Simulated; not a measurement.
We consider rock-salt BaTe, described by Hartree–Fock (PAW).

Numerical settings: plane-wave cutoff 460 eV, 6×6×6 k mesh, Fermi–Dirac smearing 0.01 eV, scalar-relativistic PAW data made under PBE.

Energies at three volumes about the minimum:

```tsv
V (Å³/atom)	E − E_lowest (meV/atom)
47.975	2.96
49.336	0.00
50.570	2.54
```

Fit a parabola by hand: where is the minimum, what lattice constant follows, and what is the bulk modulus?

Slopes: (0.00 − 2.96)/(49.336 − 47.975) = -2.175 and (2.54 − 0.00)/(50.570 − 49.336) = 2.058 meV/Å³. Curvature E″ = 2 × (2.058 − (-2.175))/(50.570 − 47.975) = 3.262 meV/Å⁶. From the middle of the first interval, the slope vanishes at V0 = 48.6555 − (-2.175)/3.262 = 49.322 Å³/atom. B = V0 E″ = 49.322 × 3.262 meV/Å³ × 0.1602 GPa per meV/Å³ = 25.8 GPa. With 8 atoms in the cube, a = (8 × 49.322)^(1/3) = 7.335 Å. The full Birch–Murnaghan fit to all volumes gives V0 = 49.292 Å³/atom and B0 = 25.7 GPa.

Measured, for comparison: lattice constant a 7.007 Å (room temperature, not corrected to a static lattice; as tabulated in Lucero et al. (2012), arXiv:1111.4515).

Note: the cell's volume is over a tenth larger than the measured one. Hartree–Fock leaves out electron correlation, including the dispersion attraction between these large, polarisable ions, and so binds them too loosely.
